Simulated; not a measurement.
# H₂SO (triplet): trial inputs and their diagnosis at distance O1–H3 along a hydrogen transfer = 1.056 Å, part 2 of 2

Gaussian basis; the settings change from run to run. Earlier steps stand in the parts before.

**3. Attempt 2**

in.yaml

```yaml
crystal:
  periodic: [false, false, false]
  atoms:
    - {symbol: O, position_ang: [-0.955673, -0.231644, 0.000000]}
    - {symbol: H, position_ang: [-1.204982, 0.694932, 0.000000]}
    - {symbol: H, position_ang: [0.100327, -0.231644, 0.000000]}
    - {symbol: S, position_ang: [2.060327, -0.231644, 0.000000]}
basis:
  gaussian: {orbitals: def2-mTZVP}
magnetization: {spin_polarized: false, initial_magnetization: 2}
correlation: {method: ccsd_t, electrons: valence, diis_vectors: 1}
accuracy: high
scf: {lower_state_search: off}
```

Started as:

```
dft run in.yaml --threads 1 --pin off --events-out ev --progress --plain --max-ram 2393MiB
```

Log:

```text
Functional definition: HF
  name "HF"
  cite "Fock, Z. Phys. 61, 126 (1930) doi:10.1007/BF01340294"
  parent pbe
  exchange = exact_x
  correlation = 0
these checks for a lower state are left out or cut short: stability, starts, cluster_reference, orbital_swaps, neighbouring_geometries, increment
865 factors; integrals over basis functions are off by at most 4.9e-9 eV
mean field evaluation 1: about -12882.1816 eV, gradient 3.8e1 eV
mean field evaluation 2: about -12882.1943 eV, gradient 3.8e1 eV
mean field evaluation 4: about -12884.4214 eV, gradient 1.8e1 eV
mean field evaluation 8: about -12885.2794 eV, gradient 2.7e-1 eV
mean field evaluation 16: about -12885.2840 eV, gradient 2.9e-8 eV
mean field -12885.28395854 eV, -473.5254515172 hartree, gradient 3.2e-8 eV, S^2 2.000000; 0 other end points of the search recorded, 0 dependent functions left out
6 core orbitals not correlated: weight in the atoms' cores, before any rotation towards them, 1.000 or more for the frozen orbitals, at most 0.000 for the correlated occupied ones
reference -12885.28395854 eV, -473.5254515172 hartree; 8, 6 occupied and 38, 40 virtual orbitals, 865 factors
second order -8.39891412 eV of doubles, -0.08501516 eV of singles
cycle   1  -8.82812219 eV  change   -3.4e-1 eV  update   6.3e-2
cycle   2  -9.05541091 eV  change   -2.3e-1 eV  update   1.8e-2
cycle   3  -9.07347742 eV  change   -1.8e-2 eV  update   8.8e-3
cycle   4  -9.09384642 eV  change   -2.0e-2 eV  update   3.4e-3
cycle   5  -9.09462153 eV  change   -7.8e-4 eV  update   3.0e-3
cycle   6  -9.09871021 eV  change   -4.1e-3 eV  update   1.8e-3
cycle   7  -9.09935320 eV  change   -6.4e-4 eV  update   1.6e-3
cycle   8  -9.10015386 eV  change   -8.0e-4 eV  update   8.3e-4
cycle   9  -9.10002059 eV  change    1.3e-4 eV  update   9.1e-4
cycle  10  -9.10018348 eV  change   -1.6e-4 eV  update   7.7e-4
cycle  11  -9.10043791 eV  change   -2.5e-4 eV  update   7.3e-4
cycle  12  -9.10047502 eV  change   -3.7e-5 eV  update   4.7e-4
cycle  13  -9.10048959 eV  change   -1.5e-5 eV  update   4.7e-4
cycle  14  -9.10052569 eV  change   -3.6e-5 eV  update   4.4e-4
cycle  15  -9.10056621 eV  change   -4.1e-5 eV  update   4.1e-4
cycle  16  -9.10056003 eV  change    6.2e-6 eV  update   3.9e-4
cycle  17  -9.10052938 eV  change    3.1e-5 eV  update   3.8e-4
cycle  18  -9.10052376 eV  change    5.6e-6 eV  update   3.5e-4
cycle  19  -9.10053312 eV  change   -9.4e-6 eV  update   3.3e-4
cycle  20  -9.10055090 eV  change   -1.8e-5 eV  update   3.1e-4
cycle  21  -9.10056558 eV  change   -1.5e-5 eV  update   3.1e-4
cycle  22  -9.10059133 eV  change   -2.6e-5 eV  update   2.9e-4
cycle  23  -9.10058853 eV  change    2.8e-6 eV  update   2.8e-4
cycle  24  -9.10059849 eV  change   -1.0e-5 eV  update   2.8e-4
cycle  25  -9.10059444 eV  change    4.0e-6 eV  update   2.7e-4
cycle  26  -9.10060229 eV  change   -7.8e-6 eV  update   2.7e-4
cycle  27  -9.10059815 eV  change    4.1e-6 eV  update   2.6e-4
cycle  28  -9.10061256 eV  change   -1.4e-5 eV  update   2.5e-4
cycle  29  -9.10060571 eV  change    6.9e-6 eV  update   2.5e-4
cycle  30  -9.10061297 eV  change   -7.3e-6 eV  update   2.4e-4
cycle  31  -9.10061072 eV  change    2.2e-6 eV  update   2.4e-4
cycle  32  -9.10062133 eV  change   -1.1e-5 eV  update   2.3e-4
cycle  33  -9.10061657 eV  change    4.8e-6 eV  update   2.3e-4
cycle  34  -9.10062770 eV  change   -1.1e-5 eV  update   2.2e-4
cycle  35  -9.10062311 eV  change    4.6e-6 eV  update   2.1e-4
cycle  36  -9.10062871 eV  change   -5.6e-6 eV  update   2.1e-4
cycle  37  -9.10062662 eV  change    2.1e-6 eV  update   2.1e-4
cycle  38  -9.10063823 eV  change   -1.2e-5 eV  update   2.0e-4
cycle  39  -9.10063262 eV  change    5.6e-6 eV  update   2.0e-4
cycle  40  -9.10064014 eV  change   -7.5e-6 eV  update   1.9e-4
cycle  41  -9.10063761 eV  change    2.5e-6 eV  update   1.9e-4
cycle  42  -9.10064362 eV  change   -6.0e-6 eV  update   1.8e-4
cycle  43  -9.10064106 eV  change    2.6e-6 eV  update   1.8e-4
cycle  44  -9.10065140 eV  change   -1.0e-5 eV  update   1.7e-4
cycle  45  -9.10064653 eV  change    4.9e-6 eV  update   1.7e-4
cycle  46  -9.10065153 eV  change   -5.0e-6 eV  update   1.7e-4
cycle  47  -9.10064992 eV  change    1.6e-6 eV  update   1.6e-4
cycle  48  -9.10065736 eV  change   -7.4e-6 eV  update   1.6e-4
cycle  49  -9.10065393 eV  change    3.4e-6 eV  update   1.6e-4
cycle  50  -9.10066160 eV  change   -7.7e-6 eV  update   1.5e-4
cycle  51  -9.10065846 eV  change    3.1e-6 eV  update   1.5e-4
cycle  52  -9.10066236 eV  change   -3.9e-6 eV  update   1.4e-4
cycle  53  -9.10066089 eV  change    1.5e-6 eV  update   1.4e-4
cycle  54  -9.10066897 eV  change   -8.1e-6 eV  update   1.4e-4
cycle  55  -9.10066506 eV  change    3.9e-6 eV  update   1.3e-4
cycle  56  -9.10067021 eV  change   -5.1e-6 eV  update   1.3e-4
cycle  57  -9.10066849 eV  change    1.7e-6 eV  update   1.3e-4
cycle  58  -9.10067270 eV  change   -4.2e-6 eV  update   1.3e-4
cycle  59  -9.10067091 eV  change    1.8e-6 eV  update   1.2e-4
cycle  60  -9.10067802 eV  change   -7.1e-6 eV  update   1.2e-4
cycle  61  -9.10067469 eV  change    3.3e-6 eV  update   1.2e-4
cycle  62  -9.10067811 eV  change   -3.4e-6 eV  update   1.1e-4
cycle  63  -9.10067700 eV  change    1.1e-6 eV  update   1.1e-4
cycle  64  -9.10068221 eV  change   -5.2e-6 eV  update   1.1e-4
cycle  65  -9.10067981 eV  change    2.4e-6 eV  update   1.1e-4
cycle  66  -9.10068506 eV  change   -5.2e-6 eV  update   1.0e-4
cycle  67  -9.10068293 eV  change    2.1e-6 eV  update   1.0e-4
cycle  68  -9.10068563 eV  change   -2.7e-6 eV  update   1.0e-4
cycle  69  -9.10068461 eV  change    1.0e-6 eV  update   9.8e-5
cycle  70  -9.10069022 eV  change   -5.6e-6 eV  update   9.6e-5
cycle  71  -9.10068751 eV  change    2.7e-6 eV  update   9.3e-5
cycle  72  -9.10069102 eV  change   -3.5e-6 eV  update   9.0e-5
cycle  73  -9.10068986 eV  change    1.2e-6 eV  update   8.9e-5
cycle  74  -9.10069281 eV  change   -3.0e-6 eV  update   8.7e-5
cycle  75  -9.10069155 eV  change    1.3e-6 eV  update   8.6e-5
cycle  76  -9.10069644 eV  change   -4.9e-6 eV  update   8.3e-5
cycle  77  -9.10069416 eV  change    2.3e-6 eV  update   8.0e-5
cycle  78  -9.10069650 eV  change   -2.3e-6 eV  update   7.9e-5
cycle  79  -9.10069575 eV  change    7.6e-7 eV  update   7.8e-5
cycle  80  -9.10069939 eV  change   -3.6e-6 eV  update   7.6e-5
cycle  81  -9.10069771 eV  change    1.7e-6 eV  update   7.4e-5
cycle  82  -9.10070129 eV  change   -3.6e-6 eV  update   7.1e-5
cycle  83  -9.10069986 eV  change    1.4e-6 eV  update   7.0e-5
cycle  84  -9.10070172 eV  change   -1.9e-6 eV  update   6.9e-5
cycle  85  -9.10070101 eV  change    7.1e-7 eV  update   6.8e-5
cycle  86  -9.10070490 eV  change   -3.9e-6 eV  update   6.6e-5
cycle  87  -9.10070303 eV  change    1.9e-6 eV  update   6.4e-5
cycle  88  -9.10070542 eV  change   -2.4e-6 eV  update   6.2e-5
cycle  89  -9.10070463 eV  change    7.8e-7 eV  update   6.1e-5
cycle  90  -9.10070670 eV  change   -2.1e-6 eV  update   6.0e-5
cycle  91  -9.10070582 eV  change    8.8e-7 eV  update   5.9e-5
cycle  92  -9.10070918 eV  change   -3.4e-6 eV  update   5.7e-5
cycle  93  -9.10070762 eV  change    1.6e-6 eV  update   5.5e-5
cycle  94  -9.10070922 eV  change   -1.6e-6 eV  update   5.4e-5
cycle  95  -9.10070870 eV  change    5.2e-7 eV  update   5.4e-5
cycle  96  -9.10071125 eV  change   -2.5e-6 eV  update   5.3e-5
cycle  97  -9.10071007 eV  change    1.2e-6 eV  update   5.1e-5
cycle  98  -9.10071252 eV  change   -2.4e-6 eV  update   4.9e-5
cycle  99  -9.10071155 eV  change    9.7e-7 eV  update   4.8e-5
cycle 100  -9.10071284 eV  change   -1.3e-6 eV  update   4.7e-5
cycle 101  -9.10071235 eV  change    4.9e-7 eV  update   4.7e-5
cycle 102  -9.10071504 eV  change   -2.7e-6 eV  update   4.5e-5
cycle 103  -9.10071375 eV  change    1.3e-6 eV  update   4.4e-5
cycle 104  -9.10071537 eV  change   -1.6e-6 eV  update   4.3e-5
cycle 105  -9.10071484 eV  change    5.3e-7 eV  update   4.2e-5
cycle 106  -9.10071629 eV  change   -1.5e-6 eV  update   4.2e-5
cycle 107  -9.10071567 eV  change    6.2e-7 eV  update   4.1e-5
cycle 108  -9.10071798 eV  change   -2.3e-6 eV  update   3.9e-5
cycle 109  -9.10071692 eV  change    1.1e-6 eV  update   3.8e-5
cycle 110  -9.10071801 eV  change   -1.1e-6 eV  update   3.7e-5
cycle 111  -9.10071765 eV  change    3.5e-7 eV  update   3.7e-5
cycle 112  -9.10071943 eV  change   -1.8e-6 eV  update   3.6e-5
cycle 113  -9.10071861 eV  change    8.2e-7 eV  update   3.5e-5
cycle 114  -9.10072027 eV  change   -1.7e-6 eV  update   3.4e-5
cycle 115  -9.10071962 eV  change    6.5e-7 eV  update   3.3e-5
cycle 116  -9.10072052 eV  change   -9.0e-7 eV  update   3.3e-5
cycle 117  -9.10072017 eV  change    3.4e-7 eV  update   3.2e-5
cycle 118  -9.10072204 eV  change   -1.9e-6 eV  update   3.1e-5
cycle 119  -9.10072114 eV  change    9.0e-7 eV  update   3.0e-5
cycle 120  -9.10072225 eV  change   -1.1e-6 eV  update   3.0e-5
cycle 121  -9.10072189 eV  change    3.6e-7 eV  update   2.9e-5
cycle 122  -9.10072291 eV  change   -1.0e-6 eV  update   2.9e-5
cycle 123  -9.10072247 eV  change    4.4e-7 eV  update   2.8e-5
cycle 124  -9.10072405 eV  change   -1.6e-6 eV  update   2.7e-5
cycle 125  -9.10072333 eV  change    7.2e-7 eV  update   2.6e-5
cycle 126  -9.10072407 eV  change   -7.4e-7 eV  update   2.6e-5
cycle 127  -9.10072383 eV  change    2.4e-7 eV  update   2.5e-5
cycle 128  -9.10072507 eV  change   -1.2e-6 eV  update   2.5e-5
cycle 129  -9.10072450 eV  change    5.8e-7 eV  update   2.4e-5
cycle 130  -9.10072563 eV  change   -1.1e-6 eV  update   2.3e-5
cycle 131  -9.10072519 eV  change    4.4e-7 eV  update   2.3e-5
cycle 132  -9.10072581 eV  change   -6.2e-7 eV  update   2.3e-5
cycle 133  -9.10072558 eV  change    2.4e-7 eV  update   2.2e-5
cycle 134  -9.10072687 eV  change   -1.3e-6 eV  update   2.2e-5
cycle 135  -9.10072625 eV  change    6.2e-7 eV  update   2.1e-5
cycle 136  -9.10072700 eV  change   -7.5e-7 eV  update   2.0e-5
cycle 137  -9.10072676 eV  change    2.4e-7 eV  update   2.0e-5
cycle 138  -9.10072747 eV  change   -7.1e-7 eV  update   2.0e-5
cycle 139  -9.10072716 eV  change    3.1e-7 eV  update   1.9e-5
cycle 140  -9.10072825 eV  change   -1.1e-6 eV  update   1.9e-5
cycle 141  -9.10072775 eV  change    4.9e-7 eV  update   1.8e-5
cycle 142  -9.10072826 eV  change   -5.1e-7 eV  update   1.8e-5
cycle 143  -9.10072810 eV  change    1.7e-7 eV  update   1.8e-5
cycle 144  -9.10072897 eV  change   -8.7e-7 eV  update   1.7e-5
cycle 145  -9.10072856 eV  change    4.0e-7 eV  update   1.7e-5
cycle 146  -9.10072934 eV  change   -7.7e-7 eV  update   1.6e-5
cycle 147  -9.10072904 eV  change    3.0e-7 eV  update   1.6e-5
cycle 148  -9.10072947 eV  change   -4.3e-7 eV  update   1.6e-5
cycle 149  -9.10072930 eV  change    1.7e-7 eV  update   1.5e-5
cycle 150  -9.10073020 eV  change   -8.9e-7 eV  update   1.5e-5
cycle 151  -9.10072977 eV  change    4.3e-7 eV  update   1.4e-5
cycle 152  -9.10073028 eV  change   -5.1e-7 eV  update   1.4e-5
cycle 153  -9.10073012 eV  change    1.6e-7 eV  update   1.4e-5
cycle 154  -9.10073062 eV  change   -5.0e-7 eV  update   1.4e-5
cycle 155  -9.10073040 eV  change    2.2e-7 eV  update   1.3e-5
cycle 156  -9.10073114 eV  change   -7.4e-7 eV  update   1.3e-5
cycle 157  -9.10073081 eV  change    3.4e-7 eV  update   1.3e-5
cycle 158  -9.10073115 eV  change   -3.5e-7 eV  update   1.2e-5
cycle 159  -9.10073104 eV  change    1.1e-7 eV  update   1.2e-5
cycle 160  -9.10073165 eV  change   -6.1e-7 eV  update   1.2e-5
cycle 161  -9.10073136 eV  change    2.8e-7 eV  update   1.2e-5
cycle 162  -9.10073189 eV  change   -5.3e-7 eV  update   1.1e-5
cycle 163  -9.10073169 eV  change    2.0e-7 eV  update   1.1e-5
cycle 164  -9.10073199 eV  change   -3.0e-7 eV  update   1.1e-5
cycle 165  -9.10073187 eV  change    1.2e-7 eV  update   1.1e-5
cycle 166  -9.10073249 eV  change   -6.2e-7 eV  update   1.0e-5
cycle 167  -9.10073220 eV  change    3.0e-7 eV  update   1.0e-5
cycle 168  -9.10073254 eV  change   -3.5e-7 eV  update   9.7e-6
cycle 169  -9.10073243 eV  change    1.1e-7 eV  update   9.6e-6
cycle 170  -9.10073278 eV  change   -3.5e-7 eV  update   9.4e-6
cycle 171  -9.10073263 eV  change    1.5e-7 eV  update   9.2e-6
cycle 172  -9.10073314 eV  change   -5.1e-7 eV  update   8.9e-6
cycle 173  -9.10073291 eV  change    2.3e-7 eV  update   8.6e-6
cycle 174  -9.10073315 eV  change   -2.4e-7 eV  update   8.5e-6
cycle 175  -9.10073307 eV  change    7.9e-8 eV  update   8.4e-6
cycle 176  -9.10073349 eV  change   -4.2e-7 eV  update   8.2e-6
cycle 177  -9.10073330 eV  change    2.0e-7 eV  update   7.9e-6
cycle 178  -9.10073366 eV  change   -3.6e-7 eV  update   7.7e-6
cycle 179  -9.10073352 eV  change    1.3e-7 eV  update   7.5e-6
cycle 180  -9.10073373 eV  change   -2.1e-7 eV  update   7.4e-6
cycle 181  -9.10073365 eV  change    8.1e-8 eV  update   7.3e-6
cycle 182  -9.10073407 eV  change   -4.3e-7 eV  update   7.1e-6
cycle 183  -9.10073387 eV  change    2.0e-7 eV  update   6.9e-6
cycle 184  -9.10073411 eV  change   -2.4e-7 eV  update   6.7e-6
cycle 185  -9.10073403 eV  change    7.5e-8 eV  update   6.6e-6
cycle 186  -9.10073428 eV  change   -2.5e-7 eV  update   6.5e-6
cycle 187  -9.10073417 eV  change    1.1e-7 eV  update   6.3e-6
cycle 188  -9.10073452 eV  change   -3.5e-7 eV  update   6.1e-6
cycle 189  -9.10073436 eV  change    1.6e-7 eV  update   6.0e-6
cycle 190  -9.10073453 eV  change   -1.6e-7 eV  update   5.8e-6
cycle 191  -9.10073447 eV  change    5.5e-8 eV  update   5.8e-6
cycle 192  -9.10073477 eV  change   -3.0e-7 eV  update   5.6e-6
cycle 193  -9.10073463 eV  change    1.4e-7 eV  update   5.5e-6
cycle 194  -9.10073487 eV  change   -2.4e-7 eV  update   5.3e-6
cycle 195  -9.10073478 eV  change    9.1e-8 eV  update   5.2e-6
cycle 196  -9.10073493 eV  change   -1.5e-7 eV  update   5.1e-6
cycle 197  -9.10073487 eV  change    5.7e-8 eV  update   5.0e-6
cycle 198  -9.10073517 eV  change   -2.9e-7 eV  update   4.9e-6
cycle 199  -9.10073503 eV  change    1.4e-7 eV  update   4.7e-6
cycle 200  -9.10073519 eV  change   -1.6e-7 eV  update   4.6e-6
cycle 201  -9.10073514 eV  change    5.1e-8 eV  update   4.5e-6
cycle 202  -9.10073531 eV  change   -1.7e-7 eV  update   4.5e-6
cycle 203  -9.10073523 eV  change    7.5e-8 eV  update   4.4e-6
cycle 204  -9.10073547 eV  change   -2.4e-7 eV  update   4.2e-6
cycle 205  -9.10073537 eV  change    1.1e-7 eV  update   4.1e-6
cycle 206  -9.10073548 eV  change   -1.1e-7 eV  update   4.0e-6
cycle 207  -9.10073544 eV  change    3.8e-8 eV  update   4.0e-6
cycle 208  -9.10073565 eV  change   -2.1e-7 eV  update   3.9e-6
cycle 209  -9.10073555 eV  change    9.7e-8 eV  update   3.8e-6
cycle 210  -9.10073572 eV  change   -1.7e-7 eV  update   3.6e-6
cycle 211  -9.10073565 eV  change    6.1e-8 eV  update   3.6e-6
cycle 212  -9.10073576 eV  change   -1.0e-7 eV  update   3.5e-6
cycle 213  -9.10073572 eV  change    4.0e-8 eV  update   3.5e-6
cycle 214  -9.10073592 eV  change   -2.0e-7 eV  update   3.4e-6
cycle 215  -9.10073582 eV  change    9.7e-8 eV  update   3.3e-6
cycle 216  -9.10073593 eV  change   -1.1e-7 eV  update   3.2e-6
cycle 217  -9.10073590 eV  change    3.4e-8 eV  update   3.1e-6
cycle 218  -9.10073602 eV  change   -1.2e-7 eV  update   3.1e-6
cycle 219  -9.10073597 eV  change    5.3e-8 eV  update   3.0e-6
cycle 220  -9.10073613 eV  change   -1.6e-7 eV  update   2.9e-6
cycle 221  -9.10073606 eV  change    7.2e-8 eV  update   2.8e-6
cycle 222  -9.10073613 eV  change   -7.7e-8 eV  update   2.8e-6
cycle 223  -9.10073611 eV  change    2.6e-8 eV  update   2.7e-6
cycle 224  -9.10073625 eV  change   -1.4e-7 eV  update   2.7e-6
cycle 225  -9.10073618 eV  change    6.8e-8 eV  update   2.6e-6
cycle 226  -9.10073630 eV  change   -1.1e-7 eV  update   2.5e-6
cycle 227  -9.10073626 eV  change    4.1e-8 eV  update   2.5e-6
cycle 228  -9.10073633 eV  change   -7.1e-8 eV  update   2.4e-6
cycle 229  -9.10073630 eV  change    2.8e-8 eV  update   2.4e-6
cycle 230  -9.10073644 eV  change   -1.4e-7 eV  update   2.3e-6
cycle 231  -9.10073637 eV  change    6.7e-8 eV  update   2.2e-6
cycle 232  -9.10073645 eV  change   -7.5e-8 eV  update   2.2e-6
cycle 233  -9.10073642 eV  change    2.3e-8 eV  update   2.2e-6
cycle 234  -9.10073651 eV  change   -8.5e-8 eV  update   2.1e-6
cycle 235  -9.10073647 eV  change    3.7e-8 eV  update   2.1e-6
cycle 236  -9.10073658 eV  change   -1.1e-7 eV  update   2.0e-6
cycle 237  -9.10073653 eV  change    4.9e-8 eV  update   2.0e-6
cycle 238  -9.10073658 eV  change   -5.3e-8 eV  update   1.9e-6
cycle 239  -9.10073657 eV  change    1.8e-8 eV  update   1.9e-6
cycle 240  -9.10073667 eV  change   -1.0e-7 eV  update   1.9e-6
cycle 241  -9.10073662 eV  change    4.7e-8 eV  update   1.8e-6
cycle 242  -9.10073670 eV  change   -7.7e-8 eV  update   1.7e-6
cycle 243  -9.10073667 eV  change    2.8e-8 eV  update   1.7e-6
cycle 244  -9.10073672 eV  change   -4.9e-8 eV  update   1.7e-6
cycle 245  -9.10073670 eV  change    2.0e-8 eV  update   1.7e-6
cycle 246  -9.10073680 eV  change   -9.7e-8 eV  update   1.6e-6
cycle 247  -9.10073675 eV  change    4.6e-8 eV  update   1.6e-6
cycle 248  -9.10073680 eV  change   -5.1e-8 eV  update   1.5e-6
cycle 249  -9.10073678 eV  change    1.6e-8 eV  update   1.5e-6
cycle 250  -9.10073684 eV  change   -6.0e-8 eV  update   1.5e-6
cycle 251  -9.10073682 eV  change    2.6e-8 eV  update   1.4e-6
cycle 252  -9.10073689 eV  change   -7.6e-8 eV  update   1.4e-6
cycle 253  -9.10073686 eV  change    3.3e-8 eV  update   1.3e-6
cycle 254  -9.10073690 eV  change   -3.6e-8 eV  update   1.3e-6
cycle 255  -9.10073688 eV  change    1.2e-8 eV  update   1.3e-6
cycle 256  -9.10073695 eV  change   -7.0e-8 eV  update   1.3e-6
cycle 257  -9.10073692 eV  change    3.3e-8 eV  update   1.2e-6
cycle 258  -9.10073697 eV  change   -5.3e-8 eV  update   1.2e-6
cycle 259  -9.10073695 eV  change    1.9e-8 eV  update   1.2e-6
cycle 260  -9.10073699 eV  change   -3.4e-8 eV  update   1.2e-6
cycle 261  -9.10073698 eV  change    1.4e-8 eV  update   1.1e-6
cycle 262  -9.10073704 eV  change   -6.7e-8 eV  update   1.1e-6
cycle 263  -9.10073701 eV  change    3.2e-8 eV  update   1.1e-6
cycle 264  -9.10073704 eV  change   -3.5e-8 eV  update   1.0e-6
cycle 265  -9.10073703 eV  change    1.1e-8 eV  update   1.0e-6
cycle 266  -9.10073708 eV  change   -4.2e-8 eV  update   1.0e-6
cycle 267  -9.10073706 eV  change    1.9e-8 eV  update   9.9e-7
cycle 268  -9.10073711 eV  change   -5.2e-8 eV  update   9.5e-7
cycle 269  -9.10073709 eV  change    2.2e-8 eV  update   9.3e-7
cycle 270  -9.10073711 eV  change   -2.5e-8 eV  update   9.1e-7
cycle 271  -9.10073710 eV  change    8.6e-9 eV  update   9.0e-7
cycle 272  -9.10073715 eV  change   -4.9e-8 eV  update   8.8e-7
cycle 273  -9.10073713 eV  change    2.3e-8 eV  update   8.5e-7
cycle 274  -9.10073716 eV  change   -3.6e-8 eV  update   8.2e-7
cycle 275  -9.10073715 eV  change    1.3e-8 eV  update   8.1e-7
cycle 276  -9.10073718 eV  change   -2.4e-8 eV  update   8.0e-7
cycle 277  -9.10073717 eV  change    9.7e-9 eV  update   7.9e-7
cycle 278  -9.10073721 eV  change   -4.6e-8 eV  update   7.6e-7
cycle 279  -9.10073719 eV  change    2.2e-8 eV  update   7.4e-7
cycle 280  -9.10073721 eV  change   -2.4e-8 eV  update   7.2e-7
cycle 281  -9.10073721 eV  change    7.4e-9 eV  update   7.1e-7
cycle 282  -9.10073724 eV  change   -2.9e-8 eV  update   7.0e-7
cycle 283  -9.10073722 eV  change    1.3e-8 eV  update   6.8e-7
cycle 284  -9.10073726 eV  change   -3.6e-8 eV  update   6.6e-7
cycle 285  -9.10073724 eV  change    1.5e-8 eV  update   6.4e-7
cycle 286  -9.10073726 eV  change   -1.7e-8 eV  update   6.3e-7
cycle 287  -9.10073725 eV  change    6.0e-9 eV  update   6.2e-7
cycle 288  -9.10073729 eV  change   -3.4e-8 eV  update   6.1e-7
cycle 289  -9.10073727 eV  change    1.6e-8 eV  update   5.9e-7
cycle 290  -9.10073730 eV  change   -2.4e-8 eV  update   5.7e-7
cycle 291  -9.10073729 eV  change    8.5e-9 eV  update   5.6e-7
cycle 292  -9.10073730 eV  change   -1.7e-8 eV  update   5.5e-7
cycle 293  -9.10073730 eV  change    6.8e-9 eV  update   5.4e-7
cycle 294  -9.10073733 eV  change   -3.2e-8 eV  update   5.2e-7
cycle 295  -9.10073731 eV  change    1.5e-8 eV  update   5.1e-7
cycle 296  -9.10073733 eV  change   -1.6e-8 eV  update   5.0e-7
cycle 297  -9.10073733 eV  change    5.0e-9 eV  update   4.9e-7
cycle 298  -9.10073735 eV  change   -2.1e-8 eV  update   4.8e-7
cycle 299  -9.10073734 eV  change    9.2e-9 eV  update   4.7e-7
Error: not converged in 300 cycles: update norm 4.518e-7, energy change -2.432e-8 eV
```

It took 23 s on 1 thread of Arm Neoverse V2, shared host.

**Diagnosis.** The run did not converge. It says: «not converged in 300 cycles: update norm 4.518e-7, energy change -2.432e-8 eV». 

**4. How the runs ended**

What follows sums up all 2 parts.

```csv
attempt,level,ended,cause,time
1,"CASSCF(2,1)/cc-pVDZ",stopped by an error,the active window can't be built from these electrons and orbitals,1.3 s
2,CCSD(T) on ROHF/def2-mTZVP,not converged,"not converged in 300 cycles: update norm 4.518e-7, energy change -2.432e-8 eV",23 s
```

1 stopped by an error, 1 not converged.
